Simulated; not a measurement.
# MgNH (triplet): r2SCAN, PBE0 over a scan of the distance N1–Mg2, 6-31G

Aim: run MgNH (triplet) with these functionals over a scan of the distance N1–Mg2, and hold them against the top wave-function level at the same points.

Method: 6-31G, all electrons in the functionals; program: unnamed code, Gaussian basis.

To be run: r2SCAN, PBE0, at 1.535 Å; 1.655 Å; 1.882 Å; 2.084 Å; 2.297 Å; 2.648 Å; 2.984 Å; 3.548 Å; 4.145 Å; 5.162 Å; 6.258 Å.

29 further runs of the same task are left out: 14 for a known fault of the program, 12 that didn't finish, 3 set aside as unsound or not needed. Runs told in other sessions of the task aren't counted.

### Step 1. The geometry

The geometry derives from a PBE0/def2-TZVP stationary point (not a proven minimum). One bond is set to the value named and the two fragments are kept rigid.

3 atoms, charge 0, spin multiplicity 3.

Atoms are counted from 1 here; the program's logs count them from 0.

Bond lengths: N1–Mg2 1.882 Å, N1–H3 1.011 Å. Angles: Mg2–N1–H3 180.0°.

As a file:

```
N     0.0000    0.0000    0.2902
Mg    0.0000    0.0000   -1.5915
H     0.0000    0.0000    1.3012
```

No dispersion term is added.

The geometry shown and the zero of energy belong to the point 1.882 Å. The yardstick, FCI, and other wave-function levels (R restricted, U unrestricted, valence and pair active spaces) come from earlier runs.

### Step 2. r2SCAN, 1.535 Å

in.yaml reads:

```yaml
crystal:
  periodic: [false, false, false]
  atoms:
    - {symbol: N, position_ang: [0.000000, 0.000000, 0.174667]}
    - {symbol: Mg, position_ang: [0.000000, 0.000000, -1.360333]}
    - {symbol: H, position_ang: [0.000000, 0.000000, 1.185667]}
basis:
  gaussian: {orbitals: 6-31G}
magnetization: {spin_polarized: true, initial_magnetization: 2}
hamiltonian: {xc: {name: r2SCAN}}
output: {forces: true}
```

On the command line:

```bash
> dft run in.yaml --threads 1 --pin off --events-out ev --progress --plain --max-ram 2393MiB
```

Output, shortened:

```text
Functional definition: r2SCAN
  name "r2SCAN"
  cite "Furness, Kaplan, Ning, Perdew & Sun, J. Phys. Chem. Lett. 11, 8208 (2020) doi:10.1021/acs.jpclett.0c02405"
  cite "Furness, Kaplan, Ning, Perdew & Sun, J. Phys. Chem. Lett. 11, 9248 (2020) doi:10.1021/acs.jpclett.0c03077"
  parent r2scan
[...]
301 factors; integrals over basis functions are off by at most 2.4e-4 eV
[...]
mean field -6943.78656030 eV, -255.1794494233 hartree, gradient 6.8e-6 eV, S^2 2.001894; 1 other end points of the search recorded, 0 dependent functions left out
[...]
reference -6943.78657889 eV, -255.1794501064 hartree; 11, 9 occupied and 13, 15 virtual orbitals, 301 factors
Total energy: -6943.78657889 eV, -255.1794501064 hartree
Atom 0 at     0.000000     0.000000     0.174667 Å, force    -0.000000    -0.000000    14.082838 eV/Å
Atom 1 at     0.000000     0.000000    -1.360333 Å, force     0.000000     0.000000   -14.218209 eV/Å
Atom 2 at     0.000000     0.000000     1.185667 Å, force     0.000000     0.000000     0.135371 eV/Å
Dipole moment:     0.000000     0.000000     0.077538 e Å
```

It took 2.1 s on 1 thread of Arm Neoverse V2, shared host.

From the report: ⟨S²⟩ of the determinant 2.002 (pure triplet: 2.00).

### Step 3. r2SCAN, 1.655 Å

in.yaml reads:

```yaml
crystal:
  periodic: [false, false, false]
  atoms:
    - {symbol: N, position_ang: [0.000000, 0.000000, 0.214667]}
    - {symbol: Mg, position_ang: [0.000000, 0.000000, -1.440333]}
    - {symbol: H, position_ang: [0.000000, 0.000000, 1.225667]}
basis:
  gaussian: {orbitals: 6-31G}
magnetization: {spin_polarized: true, initial_magnetization: 2}
hamiltonian: {xc: {name: r2SCAN}}
```

Launched as before.

Output, shortened:

```text
Functional definition: r2SCAN
  name "r2SCAN"
  cite "Furness, Kaplan, Ning, Perdew & Sun, J. Phys. Chem. Lett. 11, 8208 (2020) doi:10.1021/acs.jpclett.0c02405"
  cite "Furness, Kaplan, Ning, Perdew & Sun, J. Phys. Chem. Lett. 11, 9248 (2020) doi:10.1021/acs.jpclett.0c03077"
  parent r2scan
[...]
301 factors; integrals over basis functions are off by at most 2.5e-4 eV
[...]
mean field -6945.01761429 eV, -255.2246898233 hartree, gradient 7.7e-6 eV, S^2 2.002101; 1 other end points of the search recorded, 0 dependent functions left out
reference -6945.01763312 eV, -255.2246905153 hartree; 11, 9 occupied and 13, 15 virtual orbitals, 301 factors
Total energy: -6945.01763312 eV, -255.2246905153 hartree
```

It took 1.9 s on 1 thread of Arm Neoverse V2, shared host.

From the report: ⟨S²⟩ of the determinant 2.002 (pure triplet: 2.00).

### Step 4. r2SCAN, 1.882 Å

in.yaml reads:

```yaml
crystal:
  periodic: [false, false, false]
  atoms:
    - {symbol: N, position_ang: [0.000000, 0.000000, 0.290233]}
    - {symbol: Mg, position_ang: [0.000000, 0.000000, -1.591467]}
    - {symbol: H, position_ang: [0.000000, 0.000000, 1.301233]}
basis:
  gaussian: {orbitals: 6-31G}
magnetization: {spin_polarized: true, initial_magnetization: 2}
hamiltonian: {xc: {name: r2SCAN}}
output: {forces: true}
```

Launched as before.

Output:

```text
Functional definition: r2SCAN
  name "r2SCAN"
  cite "Furness, Kaplan, Ning, Perdew & Sun, J. Phys. Chem. Lett. 11, 8208 (2020) doi:10.1021/acs.jpclett.0c02405"
  cite "Furness, Kaplan, Ning, Perdew & Sun, J. Phys. Chem. Lett. 11, 9248 (2020) doi:10.1021/acs.jpclett.0c03077"
  parent r2scan
  parameter k0 = 0.174
  parameter k1 = 0.065
  parameter a1 = 4.9479
  exchange = r2scan_x(k0 = k0, k1 = k1, a1 = a1)
  correlation = r2scan_c
296 factors; integrals over basis functions are off by at most 2.7e-4 eV
mean field evaluation 1: about -6940.6978 eV, gradient 3.1e1 eV
mean field evaluation 2: about -6887.2955 eV, gradient 7.5e1 eV
mean field evaluation 4: about -6945.6588 eV, gradient 1.9e0 eV
mean field evaluation 8: about -6945.6958 eV, gradient 5.2e-2 eV
mean field evaluation 16: about -6945.6959 eV, gradient 1.1e-5 eV
mean field evaluation 32: about -6943.4635 eV, gradient 2.2e0 eV
mean field -6945.69593515 eV, -255.2496176548 hartree, gradient 1.1e-5 eV, S^2 2.002720; 4 other end points of the search recorded, 0 dependent functions left out
the calculation of the forces begins
reference -6945.69595436 eV, -255.2496183608 hartree; 11, 9 occupied and 13, 15 virtual orbitals, 296 factors
Total energy: -6945.69595436 eV, -255.2496183608 hartree
Atom 0 at     0.000000     0.000000     0.290233 Å, force     0.000000     0.000000    -0.130743 eV/Å
Atom 1 at     0.000000     0.000000    -1.591467 Å, force    -0.000000    -0.000000    -0.163342 eV/Å
Atom 2 at     0.000000     0.000000     1.301233 Å, force    -0.000000    -0.000000     0.294085 eV/Å
Dipole moment:     0.000000     0.000000    -0.108492 e Å
```

Run time: 3.2 s. Hardware: 1 thread of Arm Neoverse V2, shared host.

From the report: ⟨S²⟩ of the determinant 2.003 (pure triplet: 2.00).

### Step 5. r2SCAN, 2.084 Å

in.yaml reads:

```yaml
crystal:
  periodic: [false, false, false]
  atoms:
    - {symbol: N, position_ang: [0.000000, 0.000000, 0.357667]}
    - {symbol: Mg, position_ang: [0.000000, 0.000000, -1.726333]}
    - {symbol: H, position_ang: [0.000000, 0.000000, 1.368667]}
basis:
  gaussian: {orbitals: 6-31G}
magnetization: {spin_polarized: true, initial_magnetization: 2}
hamiltonian: {xc: {name: r2SCAN}}
```

The command is unchanged.

Output, shortened:

```text
Functional definition: r2SCAN
  name "r2SCAN"
  cite "Furness, Kaplan, Ning, Perdew & Sun, J. Phys. Chem. Lett. 11, 8208 (2020) doi:10.1021/acs.jpclett.0c02405"
  cite "Furness, Kaplan, Ning, Perdew & Sun, J. Phys. Chem. Lett. 11, 9248 (2020) doi:10.1021/acs.jpclett.0c03077"
  parent r2scan
[...]
296 factors; integrals over basis functions are off by at most 2.8e-4 eV
[...]
mean field -6945.46115421 eV, -255.2409896147 hartree, gradient 4.0e-5 eV, S^2 2.003669; 6 other end points of the search recorded, 0 dependent functions left out
reference -6945.46117354 eV, -255.2409903251 hartree; 11, 9 occupied and 13, 15 virtual orbitals, 296 factors
Total energy: -6945.46117354 eV, -255.2409903251 hartree
```

It took 3.5 s on 1 thread of Arm Neoverse V2, shared host.

From the report: ⟨S²⟩ of the determinant 2.004 (pure triplet: 2.00).

From 1.882 Å: +0.235 eV.

### Step 6. r2SCAN, 2.297 Å

in.yaml reads:

```yaml
crystal:
  periodic: [false, false, false]
  atoms:
    - {symbol: N, position_ang: [0.000000, 0.000000, 0.428667]}
    - {symbol: Mg, position_ang: [0.000000, 0.000000, -1.868333]}
    - {symbol: H, position_ang: [0.000000, 0.000000, 1.439667]}
basis:
  gaussian: {orbitals: 6-31G}
magnetization: {spin_polarized: true, initial_magnetization: 2}
hamiltonian: {xc: {name: r2SCAN}}
```

Same command.

Output, shortened:

```text
Functional definition: r2SCAN
  name "r2SCAN"
  cite "Furness, Kaplan, Ning, Perdew & Sun, J. Phys. Chem. Lett. 11, 8208 (2020) doi:10.1021/acs.jpclett.0c02405"
  cite "Furness, Kaplan, Ning, Perdew & Sun, J. Phys. Chem. Lett. 11, 9248 (2020) doi:10.1021/acs.jpclett.0c03077"
  parent r2scan
[...]
296 factors; integrals over basis functions are off by at most 3.0e-4 eV
[...]
mean field -6944.90478249 eV, -255.2205433311 hartree, gradient 7.8e-6 eV, S^2 2.012452; 9 other end points of the search recorded, 0 dependent functions left out
reference -6944.90480174 eV, -255.2205440382 hartree; 11, 9 occupied and 13, 15 virtual orbitals, 296 factors
Total energy: -6944.90480174 eV, -255.2205440382 hartree
```

It took 6.5 s on 1 thread of Arm Neoverse V2, shared host.

From the report: ⟨S²⟩ of the determinant 2.012 (pure triplet: 2.00).

From 1.882 Å: +0.791 eV.

### Step 7. r2SCAN, 2.648 Å

in.yaml reads:

```yaml
crystal:
  periodic: [false, false, false]
  atoms:
    - {symbol: N, position_ang: [0.000000, 0.000000, 0.545667]}
    - {symbol: Mg, position_ang: [0.000000, 0.000000, -2.102333]}
    - {symbol: H, position_ang: [0.000000, 0.000000, 1.556667]}
basis:
  gaussian: {orbitals: 6-31G}
magnetization: {spin_polarized: true, initial_magnetization: 2}
hamiltonian: {xc: {name: r2SCAN}}
output: {forces: true}
```

Launched as before.

Output:

```text
Functional definition: r2SCAN
  name "r2SCAN"
  cite "Furness, Kaplan, Ning, Perdew & Sun, J. Phys. Chem. Lett. 11, 8208 (2020) doi:10.1021/acs.jpclett.0c02405"
  cite "Furness, Kaplan, Ning, Perdew & Sun, J. Phys. Chem. Lett. 11, 9248 (2020) doi:10.1021/acs.jpclett.0c03077"
  parent r2scan
  parameter k0 = 0.174
  parameter k1 = 0.065
  parameter a1 = 4.9479
  exchange = r2scan_x(k0 = k0, k1 = k1, a1 = a1)
  correlation = r2scan_c
296 factors; integrals over basis functions are off by at most 3.4e-4 eV
mean field evaluation 1: about -6937.4748 eV, gradient 3.3e1 eV
mean field evaluation 2: about -6821.4031 eV, gradient 7.9e1 eV
mean field evaluation 4: about -6929.5099 eV, gradient 3.8e1 eV
mean field evaluation 8: about -6940.7734 eV, gradient 2.0e1 eV
mean field evaluation 16: about -6944.3055 eV, gradient 2.5e-1 eV
mean field evaluation 32: about -6943.8580 eV, gradient 1.1e-5 eV
mean field evaluation 64: about -6943.8104 eV, gradient 8.7e-1 eV
mean field evaluation 96: about -6940.1676 eV, gradient 8.9e-3 eV
mean field evaluation 128: about -6933.9707 eV, gradient 5.3e0 eV
mean field -6944.31465752 eV, -255.1988566382 hartree, gradient 2.3e-5 eV, S^2 2.071261; 17 other end points of the search recorded, 0 dependent functions left out
the calculation of the forces begins
reference -6944.31467494 eV, -255.1988572786 hartree; 11, 9 occupied and 13, 15 virtual orbitals, 296 factors
WARN: the results are in doubt because the forces break the atoms' symmetry
Total energy: -6944.31467494 eV, -255.1988572786 hartree
Atom 0 at     0.000000     0.000000     0.545667 Å, force     0.959027     0.117713    -2.275019 eV/Å
Atom 1 at     0.000000     0.000000    -2.102333 Å, force    -0.264984    -0.032524     0.853911 eV/Å
Atom 2 at     0.000000     0.000000     1.556667 Å, force    -0.694043    -0.085189     1.421108 eV/Å
Dipole moment:     0.117996     0.014486     0.339880 e Å
In doubt: the forces break the atoms' symmetry
```

Run time: 10 s. Hardware: 1 thread of Arm Neoverse V2, shared host.

From the report: ⟨S²⟩ of the determinant 2.071 (pure triplet: 2.00). The program marks this result as in doubt; its last lines say why.

From 1.882 Å: +1.381 eV.

### Step 8. r2SCAN, 2.984 Å

in.yaml reads:

```yaml
crystal:
  periodic: [false, false, false]
  atoms:
    - {symbol: N, position_ang: [0.000000, 0.000000, 0.657667]}
    - {symbol: Mg, position_ang: [0.000000, 0.000000, -2.326333]}
    - {symbol: H, position_ang: [0.000000, 0.000000, 1.668667]}
basis:
  gaussian: {orbitals: 6-31G}
magnetization: {spin_polarized: true, initial_magnetization: 2}
hamiltonian: {xc: {name: r2SCAN}}
output: {forces: true}
```

Launched as before.

Output:

```text
Functional definition: r2SCAN
  name "r2SCAN"
  cite "Furness, Kaplan, Ning, Perdew & Sun, J. Phys. Chem. Lett. 11, 8208 (2020) doi:10.1021/acs.jpclett.0c02405"
  cite "Furness, Kaplan, Ning, Perdew & Sun, J. Phys. Chem. Lett. 11, 9248 (2020) doi:10.1021/acs.jpclett.0c03077"
  parent r2scan
  parameter k0 = 0.174
  parameter k1 = 0.065
  parameter a1 = 4.9479
  exchange = r2scan_x(k0 = k0, k1 = k1, a1 = a1)
  correlation = r2scan_c
296 factors; integrals over basis functions are off by at most 3.7e-4 eV
mean field evaluation 1: about -6936.0710 eV, gradient 3.4e1 eV
mean field evaluation 2: about -6804.6806 eV, gradient 7.3e1 eV
mean field evaluation 4: about -6913.6732 eV, gradient 5.2e1 eV
mean field evaluation 8: about -6938.8642 eV, gradient 2.1e1 eV
mean field evaluation 16: about -6944.1901 eV, gradient 2.8e-1 eV
mean field evaluation 32: about -6944.2077 eV, gradient 4.9e-4 eV
mean field evaluation 64: about -6942.9911 eV, gradient 1.5e-3 eV
mean field evaluation 96: about -6944.2077 eV, gradient 1.6e-3 eV
mean field evaluation 128: about -6944.2077 eV, gradient 2.8e-3 eV
mean field -6944.20767225 eV, -255.1949250022 hartree, gradient 4.7e-10 eV, S^2 2.009743; 10 other end points of the search recorded, 0 dependent functions left out
the calculation of the forces begins
reference -6944.20768887 eV, -255.1949256128 hartree; 11, 9 occupied and 13, 15 virtual orbitals, 296 factors
WARN: the results are in doubt because the forces break the atoms' symmetry
Total energy: -6944.20768887 eV, -255.1949256128 hartree
Atom 0 at     0.000000     0.000000     0.657667 Å, force     0.000000     0.037190    -1.772911 eV/Å
Atom 1 at     0.000000     0.000000    -2.326333 Å, force    -0.000000    -0.009412    -0.076788 eV/Å
Atom 2 at     0.000000     0.000000     1.668667 Å, force    -0.000000    -0.027779     1.849698 eV/Å
Dipole moment:     0.000000     0.003500     0.800764 e Å
In doubt: the forces break the atoms' symmetry
```

Wall time 16 s (1 thread of Arm Neoverse V2, shared host).

From the report: ⟨S²⟩ of the determinant 2.010 (pure triplet: 2.00). The program marks this result as in doubt; its last lines say why.

From 1.882 Å: +1.488 eV.

### Step 9. r2SCAN, 3.548 Å

in.yaml reads:

```yaml
crystal:
  periodic: [false, false, false]
  atoms:
    - {symbol: N, position_ang: [0.000000, 0.000000, 0.845667]}
    - {symbol: Mg, position_ang: [0.000000, 0.000000, -2.702333]}
    - {symbol: H, position_ang: [0.000000, 0.000000, 1.856667]}
basis:
  gaussian: {orbitals: 6-31G}
magnetization: {spin_polarized: true, initial_magnetization: 2}
hamiltonian: {xc: {name: r2SCAN}}
output: {forces: true}
```

The command is unchanged.

Output:

```text
Functional definition: r2SCAN
  name "r2SCAN"
  cite "Furness, Kaplan, Ning, Perdew & Sun, J. Phys. Chem. Lett. 11, 8208 (2020) doi:10.1021/acs.jpclett.0c02405"
  cite "Furness, Kaplan, Ning, Perdew & Sun, J. Phys. Chem. Lett. 11, 9248 (2020) doi:10.1021/acs.jpclett.0c03077"
  parent r2scan
  parameter k0 = 0.174
  parameter k1 = 0.065
  parameter a1 = 4.9479
  exchange = r2scan_x(k0 = k0, k1 = k1, a1 = a1)
  correlation = r2scan_c
296 factors; integrals over basis functions are off by at most 3.8e-4 eV
mean field evaluation 1: about -6934.5532 eV, gradient 3.5e1 eV
mean field evaluation 2: about -6788.6491 eV, gradient 6.7e1 eV
mean field evaluation 4: about -6940.7430 eV, gradient 1.7e1 eV
mean field evaluation 8: about -6944.2309 eV, gradient 1.1e-1 eV
mean field evaluation 16: about -6944.2274 eV, gradient 2.4e-4 eV
mean field evaluation 32: about -6942.0651 eV, gradient 2.8e-4 eV
mean field -6944.22736728 eV, -255.1956487812 hartree, gradient 2.8e-5 eV, S^2 2.007712; 6 other end points of the search recorded, 0 dependent functions left out
the calculation of the forces begins
reference -6944.22738364 eV, -255.1956493824 hartree; 11, 9 occupied and 13, 15 virtual orbitals, 296 factors
Total energy: -6944.22738364 eV, -255.1956493824 hartree
Atom 0 at     0.000000     0.000000     0.845667 Å, force     0.000000     0.000000    -1.866123 eV/Å
Atom 1 at     0.000000     0.000000    -2.702333 Å, force    -0.000000    -0.000000    -0.003023 eV/Å
Atom 2 at     0.000000     0.000000     1.856667 Å, force    -0.000000    -0.000000     1.869146 eV/Å
Dipole moment:     0.000000    -0.000000     0.624624 e Å
```

Wall time 3.8 s (1 thread of Arm Neoverse V2, shared host).

From the report: ⟨S²⟩ of the determinant 2.008 (pure triplet: 2.00).

From 1.882 Å: +1.469 eV.

### Step 10. r2SCAN, 4.145 Å

in.yaml reads:

```yaml
crystal:
  periodic: [false, false, false]
  atoms:
    - {symbol: N, position_ang: [0.000000, 0.000000, 1.044667]}
    - {symbol: Mg, position_ang: [0.000000, 0.000000, -3.100333]}
    - {symbol: H, position_ang: [0.000000, 0.000000, 2.055667]}
basis:
  gaussian: {orbitals: 6-31G}
magnetization: {spin_polarized: true, initial_magnetization: 2}
hamiltonian: {xc: {name: r2SCAN}}
```

Same command.

Output, shortened:

```text
Functional definition: r2SCAN
  name "r2SCAN"
  cite "Furness, Kaplan, Ning, Perdew & Sun, J. Phys. Chem. Lett. 11, 8208 (2020) doi:10.1021/acs.jpclett.0c02405"
  cite "Furness, Kaplan, Ning, Perdew & Sun, J. Phys. Chem. Lett. 11, 9248 (2020) doi:10.1021/acs.jpclett.0c03077"
  parent r2scan
[...]
296 factors; integrals over basis functions are off by at most 3.9e-4 eV
[...]
mean field -6944.22076530 eV, -255.1954061628 hartree, gradient 2.0e-5 eV, S^2 2.006790; 7 other end points of the search recorded, 0 dependent functions left out
reference -6944.22078231 eV, -255.1954067880 hartree; 11, 9 occupied and 13, 15 virtual orbitals, 296 factors
Total energy: -6944.22078231 eV, -255.1954067880 hartree
```

It took 3.6 s on 1 thread of Arm Neoverse V2, shared host.

From the report: ⟨S²⟩ of the determinant 2.007 (pure triplet: 2.00).

From 1.882 Å: +1.475 eV.

### Step 11. r2SCAN, 5.162 Å

in.yaml reads:

```yaml
crystal:
  periodic: [false, false, false]
  atoms:
    - {symbol: N, position_ang: [0.000000, 0.000000, 1.383667]}
    - {symbol: Mg, position_ang: [0.000000, 0.000000, -3.778333]}
    - {symbol: H, position_ang: [0.000000, 0.000000, 2.394667]}
basis:
  gaussian: {orbitals: 6-31G}
magnetization: {spin_polarized: true, initial_magnetization: 2}
hamiltonian: {xc: {name: r2SCAN}}
output: {forces: true}
```

Launched as before.

Output:

```text
Functional definition: r2SCAN
  name "r2SCAN"
  cite "Furness, Kaplan, Ning, Perdew & Sun, J. Phys. Chem. Lett. 11, 8208 (2020) doi:10.1021/acs.jpclett.0c02405"
  cite "Furness, Kaplan, Ning, Perdew & Sun, J. Phys. Chem. Lett. 11, 9248 (2020) doi:10.1021/acs.jpclett.0c03077"
  parent r2scan
  parameter k0 = 0.174
  parameter k1 = 0.065
  parameter a1 = 4.9479
  exchange = r2scan_x(k0 = k0, k1 = k1, a1 = a1)
  correlation = r2scan_c
296 factors; integrals over basis functions are off by at most 3.9e-4 eV
mean field evaluation 1: about -6932.7052 eV, gradient 3.5e1 eV
mean field evaluation 2: about -6767.9614 eV, gradient 6.6e1 eV
mean field evaluation 4: about -6928.1556 eV, gradient 2.4e1 eV
mean field evaluation 8: about -6936.3286 eV, gradient 2.1e1 eV
mean field evaluation 16: about -6944.2012 eV, gradient 9.9e-3 eV
mean field evaluation 32: about -6941.3612 eV, gradient 7.8e-3 eV
mean field -6944.20121090 eV, -255.1946875519 hartree, gradient 6.5e-6 eV, S^2 2.006161; 6 other end points of the search recorded, 0 dependent functions left out
the calculation of the forces begins
reference -6944.20122896 eV, -255.1946882158 hartree; 11, 9 occupied and 13, 15 virtual orbitals, 296 factors
Total energy: -6944.20122896 eV, -255.1946882158 hartree
Atom 0 at     0.000000     0.000000     1.383667 Å, force    -0.000000     0.000000    -1.939055 eV/Å
Atom 1 at     0.000000     0.000000    -3.778333 Å, force     0.000000    -0.000000     0.015941 eV/Å
Atom 2 at     0.000000     0.000000     2.394667 Å, force     0.000000    -0.000000     1.923115 eV/Å
Dipole moment:     0.000000    -0.000000     0.449676 e Å
```

Run time: 4.2 s. Hardware: 1 thread of Arm Neoverse V2, shared host.

From the report: ⟨S²⟩ of the determinant 2.006 (pure triplet: 2.00).

From 1.882 Å: +1.495 eV.

### Step 12. r2SCAN, 6.258 Å

in.yaml reads:

```yaml
crystal:
  periodic: [false, false, false]
  atoms:
    - {symbol: N, position_ang: [0.000000, 0.000000, 1.749000]}
    - {symbol: Mg, position_ang: [0.000000, 0.000000, -4.509000]}
    - {symbol: H, position_ang: [0.000000, 0.000000, 2.760000]}
basis:
  gaussian: {orbitals: 6-31G}
magnetization: {spin_polarized: true, initial_magnetization: 2}
hamiltonian: {xc: {name: r2SCAN}}
output: {forces: true}
```

The command is unchanged.

Output:

```text
Functional definition: r2SCAN
  name "r2SCAN"
  cite "Furness, Kaplan, Ning, Perdew & Sun, J. Phys. Chem. Lett. 11, 8208 (2020) doi:10.1021/acs.jpclett.0c02405"
  cite "Furness, Kaplan, Ning, Perdew & Sun, J. Phys. Chem. Lett. 11, 9248 (2020) doi:10.1021/acs.jpclett.0c03077"
  parent r2scan
  parameter k0 = 0.174
  parameter k1 = 0.065
  parameter a1 = 4.9479
  exchange = r2scan_x(k0 = k0, k1 = k1, a1 = a1)
  correlation = r2scan_c
296 factors; integrals over basis functions are off by at most 4.0e-4 eV
mean field evaluation 1: about -6932.1124 eV, gradient 3.5e1 eV
mean field evaluation 2: about -6760.1413 eV, gradient 6.7e1 eV
mean field evaluation 4: about -6894.4632 eV, gradient 3.9e1 eV
mean field evaluation 8: about -6935.7858 eV, gradient 2.1e1 eV
mean field evaluation 16: about -6941.2863 eV, gradient 1.7e-3 eV
mean field evaluation 32: about -6941.2866 eV, gradient 8.1e-3 eV
mean field evaluation 64: about -6941.0573 eV, gradient 3.3e0 eV
mean field evaluation 96: about -6941.2750 eV, gradient 5.8e-1 eV
mean field evaluation 128: about -6941.2868 eV, gradient 4.2e-2 eV
mean field evaluation 160: about -6944.1906 eV, gradient 2.3e-6 eV
mean field -6944.19055025 eV, -255.1942957802 hartree, gradient 1.3e-6 eV, S^2 2.005949; 15 other end points of the search recorded, 0 dependent functions left out
the calculation of the forces begins
reference -6944.19056947 eV, -255.1942964864 hartree; 11, 9 occupied and 13, 15 virtual orbitals, 296 factors
Total energy: -6944.19056947 eV, -255.1942964864 hartree
Atom 0 at     0.000000     0.000000     1.749000 Å, force    -0.000000    -0.000000    -1.940896 eV/Å
Atom 1 at     0.000000     0.000000    -4.509000 Å, force     0.000000     0.000000     0.004354 eV/Å
Atom 2 at     0.000000     0.000000     2.760000 Å, force     0.000000     0.000000     1.936542 eV/Å
Dipole moment:     0.000000     0.000000     0.415501 e Å
```

Run time: 20 s. Hardware: 1 thread of Arm Neoverse V2, shared host.

From the report: ⟨S²⟩ of the determinant 2.006 (pure triplet: 2.00).

From 1.882 Å: +1.505 eV.

[end of part 1 of 3]
